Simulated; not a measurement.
**Al₂H (doublet): PBE0, B3LYP, wB97M-V over a scan of the scale of all distances, 6-31G**

How well do these functionals follow the top wave-function level for Al₂H (doublet) over a scan of the scale of all distances?

The runs use an electronic-structure code, Gaussian basis; 6-31G, all electrons in the functionals.

The runs, in order: PBE0, B3LYP, wB97M-V, at 0.870; 1.000; 1.119; 1.288; 1.493; 1.725; 2.012; 2.387.

19 further runs of the same task are left out: 1 for a known fault of the program, 1 for a mislabelled method, 14 that didn't finish, 3 set aside as unsound or not needed.

### 1 What is computed

The geometry derives from a PBE0/def2-TZVP stationary point (not a proven minimum). All distances are scaled together.

3 atoms, charge 0, spin multiplicity 2.

Atoms are counted from 1 here; the program's logs count them from 0.

Bond lengths: Al1–Al2 2.677 Å, Al1–H3 1.619 Å. Angles: Al2–Al1–H3 180.0°.

No dispersion term is added; wB97M-V holds VV10 nonlocal correlation. B3LYP takes the VWN-RPA correlation.

The geometry shown and the zero of energy belong to the point 1.000. The yardstick, FCI, and other wave-function levels (R restricted, U unrestricted, valence and pair active spaces) come from earlier runs.

### 2 PBE0, 0.870

in.yaml

```yaml
crystal:
  periodic: [false, false, false]
  atoms:
    - {symbol: Al, position_ang: [0.000000, 0.000000, 0.306735]}
    - {symbol: Al, position_ang: [0.000000, 0.000000, -2.022201]}
    - {symbol: H, position_ang: [0.000000, 0.000000, 1.715465]}
basis:
  gaussian: {orbitals: 6-31G}
magnetization: {spin_polarized: true, initial_magnetization: 1}
hamiltonian: {xc: {name: PBE0}}
output: {forces: true, orbitals: {seedname: orbitals}}
```

Command:

```
$ dft run in.yaml --threads 1 --pin off --events-out ev --progress --plain --max-ram 2393MiB
```

What it wrote, cut to the lines that bear on the results:

```text
Functional definition: PBE0
  name "PBE0"
  cite "Adamo & Barone, J. Chem. Phys. 110, 6158 (1999) doi:10.1063/1.478522"
  cite "Perdew, Burke & Ernzerhof, Phys. Rev. Lett. 77, 3865 (1996) doi:10.1103/PhysRevLett.77.3865"
  parent pbe
[...]
308 factors; integrals over basis functions are off by at most 1.2e-4 eV
[...]
mean field -13199.38114250 eV, -485.0683101252 hartree, gradient 1.8e-5 eV, S^2 1.223205; 8 other end points of the search recorded, 0 dependent functions left out
[...]
reference -13199.38117028 eV, -485.0683111457 hartree; 14, 13 occupied and 14, 15 virtual orbitals, 308 factors
WARN: the results are in doubt because the forces break the atoms' symmetry
Total energy: -13199.38117028 eV, -485.0683111457 hartree
Atom 0 at     0.000000     0.000000     0.306735 Å, force     0.044343    -0.000000    -1.346038 eV/Å
Atom 1 at     0.000000     0.000000    -2.022201 Å, force    -0.016713     0.000000    -2.623798 eV/Å
Atom 2 at     0.000000     0.000000     1.715465 Å, force    -0.027630     0.000000     3.969836 eV/Å
Dipole moment:    -0.010330     0.000000     0.246321 e Å
In doubt: the forces break the atoms' symmetry
```

It took 2.7 s on 1 thread of Intel Xeon Platinum 8488C, shared host.

From the report: ⟨S²⟩ of the determinant 1.223 (pure doublet: 0.75). Mind the lines of doubt at the end of the log.

### 3 PBE0, 1.000

in.yaml

```yaml
crystal:
  periodic: [false, false, false]
  atoms:
    - {symbol: Al, position_ang: [0.000000, 0.000000, 0.352569]}
    - {symbol: Al, position_ang: [0.000000, 0.000000, -2.324369]}
    - {symbol: H, position_ang: [0.000000, 0.000000, 1.971799]}
basis:
  gaussian: {orbitals: 6-31G}
magnetization: {spin_polarized: true, initial_magnetization: 1}
hamiltonian: {xc: {name: PBE0}}
output: {orbitals: {seedname: orbitals}}
```

The command is unchanged.

What it wrote, cut to the lines that bear on the results:

```text
Functional definition: PBE0
  name "PBE0"
  cite "Adamo & Barone, J. Chem. Phys. 110, 6158 (1999) doi:10.1063/1.478522"
  cite "Perdew, Burke & Ernzerhof, Phys. Rev. Lett. 77, 3865 (1996) doi:10.1103/PhysRevLett.77.3865"
  parent pbe
[...]
308 factors; integrals over basis functions are off by at most 1.4e-4 eV
[...]
mean field -13200.24621483 eV, -485.1001009469 hartree, gradient 8.0e-6 eV, S^2 0.752815; 2 other end points of the search recorded, 0 dependent functions left out
reference -13200.24624289 eV, -485.1001019779 hartree; 14, 13 occupied and 14, 15 virtual orbitals, 308 factors
Total energy: -13200.24624289 eV, -485.1001019779 hartree
```

It took 1.6 s on 1 thread of Intel Xeon Platinum 8488C, shared host.

From the report: ⟨S²⟩ of the determinant 0.753 (pure doublet: 0.75).

### 4 PBE0, 1.119

in.yaml

```yaml
crystal:
  periodic: [false, false, false]
  atoms:
    - {symbol: Al, position_ang: [0.000000, 0.000000, 0.394525]}
    - {symbol: Al, position_ang: [0.000000, 0.000000, -2.600969]}
    - {symbol: H, position_ang: [0.000000, 0.000000, 2.206443]}
basis:
  gaussian: {orbitals: 6-31G}
magnetization: {spin_polarized: true, initial_magnetization: 1}
hamiltonian: {xc: {name: PBE0}}
output: {forces: true, orbitals: {seedname: orbitals}}
```

Launched as before.

What it wrote:

```text
Functional definition: PBE0
  name "PBE0"
  cite "Adamo & Barone, J. Chem. Phys. 110, 6158 (1999) doi:10.1063/1.478522"
  cite "Perdew, Burke & Ernzerhof, Phys. Rev. Lett. 77, 3865 (1996) doi:10.1103/PhysRevLett.77.3865"
  parent pbe
  parameter a = 0.25
  parameter kappa = 0.804
  parameter beta = 0.06672455060314922
  exchange = (1 - a)*pbe_x(kappa = kappa, mu = beta*pi^2/3) + a*exact_x
  correlation = pbe_c(beta = beta)
308 factors; integrals over basis functions are off by at most 1.4e-4 eV
mean field evaluation 1: about -13199.5792 eV, gradient 5.6e0 eV
mean field evaluation 2: about -13199.3369 eV, gradient 6.3e0 eV
mean field evaluation 4: about -13200.0262 eV, gradient 3.3e-1 eV
mean field evaluation 8: about -13200.0366 eV, gradient 1.9e-2 eV
mean field evaluation 16: about -13200.0366 eV, gradient 5.5e-5 eV
mean field evaluation 32: about -13200.0366 eV, gradient 5.5e-5 eV
mean field -13200.03659105 eV, -485.0923974148 hartree, gradient 5.5e-5 eV, S^2 0.751528; 2 other end points of the search recorded, 0 dependent functions left out
the calculation of the forces begins
reference -13200.03661966 eV, -485.0923984664 hartree; 14, 13 occupied and 14, 15 virtual orbitals, 308 factors
Total energy: -13200.03661966 eV, -485.0923984664 hartree
Atom 0 at     0.000000     0.000000     0.394525 Å, force     0.000000     0.000000     0.545758 eV/Å
Atom 1 at     0.000000     0.000000    -2.600969 Å, force    -0.000000    -0.000000     0.664851 eV/Å
Atom 2 at     0.000000     0.000000     2.206443 Å, force    -0.000000     0.000000    -1.210610 eV/Å
Dipole moment:    -0.000000    -0.000000    -0.217097 e Å
```

It took 1.8 s on 1 thread of Intel Xeon Platinum 8488C, shared host.

From the report: ⟨S²⟩ of the determinant 0.752 (pure doublet: 0.75).

From 1.000: +0.210 eV.

### 5 PBE0, 1.288

in.yaml

```yaml
crystal:
  periodic: [false, false, false]
  atoms:
    - {symbol: Al, position_ang: [0.000000, 0.000000, 0.454109]}
    - {symbol: Al, position_ang: [0.000000, 0.000000, -2.993787]}
    - {symbol: H, position_ang: [0.000000, 0.000000, 2.539678]}
basis:
  gaussian: {orbitals: 6-31G}
magnetization: {spin_polarized: true, initial_magnetization: 1}
hamiltonian: {xc: {name: PBE0}}
output: {forces: true, orbitals: {seedname: orbitals}}
```

Launched as before.

What it wrote:

```text
Functional definition: PBE0
  name "PBE0"
  cite "Adamo & Barone, J. Chem. Phys. 110, 6158 (1999) doi:10.1063/1.478522"
  cite "Perdew, Burke & Ernzerhof, Phys. Rev. Lett. 77, 3865 (1996) doi:10.1103/PhysRevLett.77.3865"
  parent pbe
  parameter a = 0.25
  parameter kappa = 0.804
  parameter beta = 0.06672455060314922
  exchange = (1 - a)*pbe_x(kappa = kappa, mu = beta*pi^2/3) + a*exact_x
  correlation = pbe_c(beta = beta)
308 factors; integrals over basis functions are off by at most 1.5e-4 eV
mean field evaluation 1: about -13198.2758 eV, gradient 7.3e0 eV
mean field evaluation 2: about -13195.5982 eV, gradient 1.4e1 eV
mean field evaluation 4: about -13199.2179 eV, gradient 1.0e0 eV
mean field evaluation 8: about -13199.2504 eV, gradient 2.7e-1 eV
mean field evaluation 16: about -13199.2534 eV, gradient 1.2e-3 eV
mean field evaluation 32: about -13199.2534 eV, gradient 1.3e-2 eV
mean field -13199.25342280 eV, -485.0636165126 hartree, gradient 6.9e-6 eV, S^2 0.751515; 5 other end points of the search recorded, 0 dependent functions left out
the calculation of the forces begins
reference -13199.25345211 eV, -485.0636175896 hartree; 14, 13 occupied and 14, 15 virtual orbitals, 308 factors
Total energy: -13199.25345211 eV, -485.0636175896 hartree
Atom 0 at     0.000000     0.000000     0.454109 Å, force    -0.000000     0.000000     1.214872 eV/Å
Atom 1 at     0.000000     0.000000    -2.993787 Å, force     0.000000     0.000000     0.682560 eV/Å
Atom 2 at     0.000000     0.000000     2.539678 Å, force     0.000000    -0.000000    -1.897432 eV/Å
Dipole moment:     0.000000    -0.000000    -0.420937 e Å
```

It took 2.5 s on 1 thread of Intel Xeon Platinum 8488C, shared host.

From the report: ⟨S²⟩ of the determinant 0.752 (pure doublet: 0.75).

From 1.000: +0.993 eV.

### 6 PBE0, 1.493

in.yaml

```yaml
crystal:
  periodic: [false, false, false]
  atoms:
    - {symbol: Al, position_ang: [0.000000, 0.000000, 0.526386]}
    - {symbol: Al, position_ang: [0.000000, 0.000000, -3.470282]}
    - {symbol: H, position_ang: [0.000000, 0.000000, 2.943896]}
basis:
  gaussian: {orbitals: 6-31G}
magnetization: {spin_polarized: true, initial_magnetization: 1}
hamiltonian: {xc: {name: PBE0}}
output: {orbitals: {seedname: orbitals}}
```

The command is unchanged.

What it wrote, cut to the lines that bear on the results:

```text
Functional definition: PBE0
  name "PBE0"
  cite "Adamo & Barone, J. Chem. Phys. 110, 6158 (1999) doi:10.1063/1.478522"
  cite "Perdew, Burke & Ernzerhof, Phys. Rev. Lett. 77, 3865 (1996) doi:10.1103/PhysRevLett.77.3865"
  parent pbe
[...]
308 factors; integrals over basis functions are off by at most 1.6e-4 eV
[...]
mean field -13198.31825392 eV, -485.0292496901 hartree, gradient 3.9e-6 eV, S^2 0.752537; 10 other end points of the search recorded, 0 dependent functions left out
reference -13198.31828362 eV, -485.0292507816 hartree; 14, 13 occupied and 14, 15 virtual orbitals, 308 factors
Total energy: -13198.31828362 eV, -485.0292507816 hartree
```

Run time: 3.2 s. Hardware: 1 thread of Intel Xeon Platinum 8488C, shared host.

From the report: ⟨S²⟩ of the determinant 0.753 (pure doublet: 0.75).

From 1.000: +1.928 eV.

Orbitals, density, ELF and potential are computed afterwards from the orbital file.

Frontier orbitals at PBE0/6-31G (alpha spin), with the share of their density that lies nearest to each atom:

| orbital | energy (eV) | lies on |
| --- | --- | --- |
| HOMO | -4.04 | Al2 89 %; Al1 11 % |
| LUMO | -2.53 | Al1, Al2 about 48 % each |

ELF in a plane through or near 3 of the atoms.

Ten even steps from ' ' (0.00) to '@' (1.00):
```
    ..--**%%%%##==..                                    
    ::**%%@@@@%%**::    ..::::..                        
  ..==%%@@@@@@@@##::  ..==++==--..    ..::..            
  ..**%%@@@@@@@@%%--..::**%%##++--..::==##**::          
  ::**@@@@@@@@@@%%--..--##%%%%**==::--**%%%%++          
  ::**@@@@@@@@@@%%--..==@@@@%%##**++++%%@@@@@@--        
  ::**@@@@##++%%%%--..**@@@@==--++**##@@@@@@@@##        
  ..**%%##..  --##--..##@@**    ..##%%@@@@@@@@@@..      
  ..++##::--##..++--..%%@@--==##..++%%@@@@@@@@@@--      
  ..++##..**##..----..%%@@::%%%%--==@@@@@@@@@@@@==      
  ..++##..****..----..%%@@::%%##--==@@@@@@@@@@@@==      
  ..++##::--##..++--..%%@@--++##..++%%@@@@@@@@@@--      
  ..**%%##::..--##--..##@@**......##%%@@@@@@@@@@..      
  ::**@@@@##++%%%%--..**@@@@++--++**##@@@@@@@@##        
  ::**@@@@@@@@@@%%--..==@@@@%%##**++++%%@@@@@@--        
  ::**@@@@@@@@@@%%--..--##%%%%##==::::**%%%%++          
  ..++%%@@@@@@@@%%--..::**%%##++--::::==##**::          
  ..==%%@@@@@@@@##::  ..==++==--..    ..::..            
    ::**%%@@@@%%**::    ..::::..                        
      --**%%%%##==..                                    
```
The map spans 12.1 Å across and 5.2 Å up, centred on the molecule. Atoms in the plane (x, y in Å): Al1 (0.5, 0.0), Al2 (-3.5, 0.0), H3 (2.9, 0.0).

log10 of the density (e/Å³) in the same plane.

Values, 10 rows by 14 columns:
```
-3.4 -2.7 -2.2 -2.1 -2.3 -2.6 -2.6 -2.6 -2.8 -3.0 -3.3 -3.9 -4.0 -4.0
-3.1 -2.3 -1.7 -1.5 -1.8 -2.2 -2.0 -1.9 -2.0 -2.3 -2.4 -3.0 -4.0 -4.0
-2.9 -2.0 -1.3 -1.0 -1.4 -1.9 -1.6 -1.3 -1.5 -1.8 -1.8 -2.4 -3.5 -4.0
-2.8 -1.7 -0.9 -0.6 -1.1 -1.6 -1.1 -0.8 -0.9 -1.2 -1.1 -1.7 -2.9 -4.0
-2.7 -1.6 -0.7  0.9 -0.9 -1.4 -0.8  0.5 -0.2 -0.8 -0.3 -1.2 -2.5 -4.0
-2.7 -1.5 -0.7  1.7 -0.9 -1.4 -0.7  1.2  0.3 -0.7  0.0 -1.1 -2.5 -4.0
-2.8 -1.6 -0.8 -0.2 -1.0 -1.5 -0.9 -0.4 -0.7 -0.9 -0.7 -1.4 -2.7 -4.0
-2.8 -1.8 -1.1 -0.8 -1.2 -1.7 -1.3 -1.0 -1.2 -1.4 -1.4 -2.0 -3.2 -4.0
-3.0 -2.1 -1.4 -1.2 -1.5 -2.0 -1.7 -1.5 -1.7 -1.9 -2.0 -2.6 -3.7 -4.0
-3.2 -2.5 -2.0 -1.8 -2.0 -2.4 -2.3 -2.2 -2.4 -2.7 -2.8 -3.5 -4.0 -4.0
```
The map spans 12.1 Å across and 5.2 Å up, centred on the molecule. Atoms in the plane (x, y in Å): Al1 (0.5, 0.0), Al2 (-3.5, 0.0), H3 (2.9, 0.0).

On the surface of density 0.002 e/bohr³ the electrostatic potential runs from -1.31 to 2.17 V.

The spin density lies nearest to Al2 84 %; Al1 12 %.

### 7 PBE0, 1.725

in.yaml

```yaml
crystal:
  periodic: [false, false, false]
  atoms:
    - {symbol: Al, position_ang: [0.000000, 0.000000, 0.608182]}
    - {symbol: Al, position_ang: [0.000000, 0.000000, -4.009536]}
    - {symbol: H, position_ang: [0.000000, 0.000000, 3.401354]}
basis:
  gaussian: {orbitals: 6-31G}
magnetization: {spin_polarized: true, initial_magnetization: 1}
hamiltonian: {xc: {name: PBE0}}
output: {orbitals: {seedname: orbitals}}
```

Same command.

What it wrote, cut to the lines that bear on the results:

```text
Functional definition: PBE0
  name "PBE0"
  cite "Adamo & Barone, J. Chem. Phys. 110, 6158 (1999) doi:10.1063/1.478522"
  cite "Perdew, Burke & Ernzerhof, Phys. Rev. Lett. 77, 3865 (1996) doi:10.1103/PhysRevLett.77.3865"
  parent pbe
[...]
308 factors; integrals over basis functions are off by at most 2.5e-4 eV
[...]
mean field -13197.45808258 eV, -484.9976389764 hartree, gradient 2.2e-6 eV, S^2 0.841896; 12 other end points of the search recorded, 0 dependent functions left out
reference -13197.45811244 eV, -484.9976400739 hartree; 14, 13 occupied and 14, 15 virtual orbitals, 308 factors
Total energy: -13197.45811244 eV, -484.9976400739 hartree
```

Wall time 9.5 s (1 thread of Intel Xeon Platinum 8488C, shared host).

From the report: ⟨S²⟩ of the determinant 0.842 (pure doublet: 0.75).

From 1.000: +2.788 eV.

### 8 PBE0, 2.012

in.yaml

```yaml
crystal:
  periodic: [false, false, false]
  atoms:
    - {symbol: Al, position_ang: [0.000000, 0.000000, 0.709369]}
    - {symbol: Al, position_ang: [0.000000, 0.000000, -4.676630]}
    - {symbol: H, position_ang: [0.000000, 0.000000, 3.967260]}
basis:
  gaussian: {orbitals: 6-31G}
magnetization: {spin_polarized: true, initial_magnetization: 1}
hamiltonian: {xc: {name: PBE0}}
output: {forces: true, orbitals: {seedname: orbitals}}
```

The command is unchanged.

What it wrote:

```text
Functional definition: PBE0
  name "PBE0"
  cite "Adamo & Barone, J. Chem. Phys. 110, 6158 (1999) doi:10.1063/1.478522"
  cite "Perdew, Burke & Ernzerhof, Phys. Rev. Lett. 77, 3865 (1996) doi:10.1103/PhysRevLett.77.3865"
  parent pbe
  parameter a = 0.25
  parameter kappa = 0.804
  parameter beta = 0.06672455060314922
  exchange = (1 - a)*pbe_x(kappa = kappa, mu = beta*pi^2/3) + a*exact_x
  correlation = pbe_c(beta = beta)
309 factors; integrals over basis functions are off by at most 2.0e-4 eV
mean field evaluation 1: about -13193.7924 eV, gradient 1.1e1 eV
mean field evaluation 2: about -13171.7142 eV, gradient 1.8e1 eV
mean field evaluation 4: about -13196.0496 eV, gradient 4.9e0 eV
mean field evaluation 8: about -13196.6367 eV, gradient 4.2e-1 eV
mean field evaluation 16: about -13196.7754 eV, gradient 1.2e-2 eV
mean field evaluation 32: about -13196.8222 eV, gradient 2.6e-2 eV
mean field evaluation 64: about -13196.4530 eV, gradient 3.3e-2 eV
mean field evaluation 96: about -13196.8163 eV, gradient 5.2e-3 eV
mean field evaluation 128: about -13196.8268 eV, gradient 1.4e-1 eV
mean field evaluation 160: about -13196.8286 eV, gradient 7.7e-2 eV
mean field -13196.83409148 eV, -484.9747077264 hartree, gradient 8.7e-6 eV, S^2 1.245511; 16 other end points of the search recorded, 0 dependent functions left out
the calculation of the forces begins
reference -13196.83412342 eV, -484.9747089001 hartree; 14, 13 occupied and 14, 15 virtual orbitals, 309 factors
Total energy: -13196.83412342 eV, -484.9747089001 hartree
Atom 0 at     0.000000     0.000000     0.709369 Å, force     0.000000     0.000000     0.745676 eV/Å
Atom 1 at     0.000000     0.000000    -4.676630 Å, force    -0.000000    -0.000000     0.076430 eV/Å
Atom 2 at     0.000000     0.000000     3.967260 Å, force    -0.000000    -0.000000    -0.822106 eV/Å
Dipole moment:     0.000000    -0.000000    -0.709655 e Å
```

It took 9.5 s on 1 thread of Intel Xeon Platinum 8488C, shared host.

From the report: ⟨S²⟩ of the determinant 1.246 (pure doublet: 0.75).

From 1.000: +3.412 eV.

### 9 PBE0, 2.387

in.yaml

```yaml
crystal:
  periodic: [false, false, false]
  atoms:
    - {symbol: Al, position_ang: [0.000000, 0.000000, 0.841583]}
    - {symbol: Al, position_ang: [0.000000, 0.000000, -5.548268]}
    - {symbol: H, position_ang: [0.000000, 0.000000, 4.706685]}
basis:
  gaussian: {orbitals: 6-31G}
magnetization: {spin_polarized: true, initial_magnetization: 1}
hamiltonian: {xc: {name: PBE0}}
output: {forces: true, orbitals: {seedname: orbitals}}
```

Launched as before.

What it wrote:

```text
Functional definition: PBE0
  name "PBE0"
  cite "Adamo & Barone, J. Chem. Phys. 110, 6158 (1999) doi:10.1063/1.478522"
  cite "Perdew, Burke & Ernzerhof, Phys. Rev. Lett. 77, 3865 (1996) doi:10.1103/PhysRevLett.77.3865"
  parent pbe
  parameter a = 0.25
  parameter kappa = 0.804
  parameter beta = 0.06672455060314922
  exchange = (1 - a)*pbe_x(kappa = kappa, mu = beta*pi^2/3) + a*exact_x
  correlation = pbe_c(beta = beta)
309 factors; integrals over basis functions are off by at most 2.5e-4 eV
mean field evaluation 1: about -13192.3746 eV, gradient 1.1e1 eV
mean field evaluation 2: about -13170.6651 eV, gradient 1.7e1 eV
mean field evaluation 4: about -13191.9247 eV, gradient 8.9e0 eV
mean field evaluation 8: about -13196.4745 eV, gradient 4.0e-1 eV
mean field evaluation 16: about -13196.4761 eV, gradient 5.1e-2 eV
mean field evaluation 32: about -13196.4807 eV, gradient 5.6e-4 eV
mean field evaluation 64: about -13196.3804 eV, gradient 4.1e-4 eV
mean field evaluation 96: about -13196.4576 eV, gradient 6.5e-2 eV
mean field evaluation 128: about -13195.2943 eV, gradient 5.4e0 eV
mean field evaluation 160: about -13196.4736 eV, gradient 1.2e-4 eV
mean field evaluation 192: about -13196.4821 eV, gradient 1.9e-4 eV
mean field evaluation 224: about -13196.4155 eV, gradient 2.8e-1 eV
mean field evaluation 256: about -13196.4705 eV, gradient 1.5e-1 eV
mean field evaluation 288: about -13196.3448 eV, gradient 1.6e-1 eV
mean field evaluation 320: about -13196.4803 eV, gradient 2.2e-1 eV
mean field evaluation 352: about -13196.3581 eV, gradient 5.7e-2 eV
mean field evaluation 384: about -13196.3433 eV, gradient 1.3e-1 eV
mean field -13196.48213382 eV, -484.9617735209 hartree, gradient 4.5e-6 eV, S^2 1.614508; 32 other end points of the search recorded, 0 dependent functions left out
the calculation of the forces begins
reference -13196.48216948 eV, -484.9617748314 hartree; 14, 13 occupied and 14, 15 virtual orbitals, 309 factors
Total energy: -13196.48216948 eV, -484.9617748314 hartree
Atom 0 at     0.000000     0.000000     0.841583 Å, force     0.000000     0.000000     0.259392 eV/Å
Atom 1 at     0.000000     0.000000    -5.548268 Å, force    -0.000000    -0.000000     0.018719 eV/Å
Atom 2 at     0.000000     0.000000     4.706685 Å, force    -0.000000    -0.000000    -0.278111 eV/Å
Dipole moment:     0.000000     0.000000    -0.217324 e Å
```

Run time: 33 s. Hardware: 1 thread of Intel Xeon Platinum 8488C, shared host.

From the report: ⟨S²⟩ of the determinant 1.615 (pure doublet: 0.75). The determinant is far from a pure spin state, so its energy mixes those of several spin states (harmless only where they are near-degenerate, as at dissociation).

From 1.000: +3.764 eV.

Orbitals, density, ELF and potential are computed afterwards from the orbital file.

Frontier orbitals at PBE0/6-31G (alpha spin), with the share of their density that lies nearest to each atom:

| orbital | energy (eV) | lies on |
| --- | --- | --- |
| HOMO-1 | -4.16 | Al1 81 %; H3 17 % |
| HOMO | -3.80 | Al2 100 % |
| LUMO | -2.29 | Al1 97 % |

ELF in a plane through or near 3 of the atoms.

Ten even steps from ' ' (0.00) to '@' (1.00):
```
    --##%%%%**::                                        
  ..**@@@@@@%%==          ..      ..                    
  ::##@@@@@@@@**        ::--::..::--::                  
  --%%@@@@@@@@##..    ::++**++==++**==    ----          
  --%%@@@@@@@@##..    --####**++**##++  ..++**::        
  --%%@@@@@@@@##..    ++%%@@%%**%%%%**  ==@@@@##        
  --%%@@**##@@##..    ##@@@@**::##@@##  ##@@@@@@::      
  ::##++  ..%%**    ..%%@@@@..  ==@@##..%%@@@@@@==      
  ..**..**::==++    ..%%@@@@..##..@@%%..@@@@@@@@**      
  ..++..##**--==    ..@@@@@@==**..@@%%..@@@@@@@@##      
  ..++..**##--==    ..@@@@@@==++..@@%%::@@@@@@@@##      
  ..**..**--==++    ..%%@@@@..##..@@%%..@@@@@@@@**      
  ::##++..::%%**    ..%%@@@@....==@@##..%%@@@@@@==      
  --%%@@**##@@##..    ##@@@@++--##@@##  ##@@@@@@::      
  --%%@@@@@@@@##..    ++%%@@%%**%%@@**  --@@@@##        
  --%%@@@@@@@@##..    --####**++**##++  ..++##..        
  --%%@@@@@@@@##..    ::++**++==++**==    ----          
  ::##@@@@@@@@**        ::--::..::--::                  
  ..**@@@@@@%%==          ..      ..                    
    --##%%%%**::                                        
```
The map spans 16.3 Å across and 5.2 Å up, centred on the molecule. Atoms in the plane (x, y in Å): Al1 (0.8, 0.0), Al2 (-5.5, 0.0), H3 (4.7, 0.0).

On the surface of density 0.002 e/bohr³ the electrostatic potential runs from -0.83 V near Al2 to 2.02 V near Al1.

The spin density lies nearest to Al1, Al2 about 33 % each; H3 35 % (beta excess).

[end of part 1 of 3]
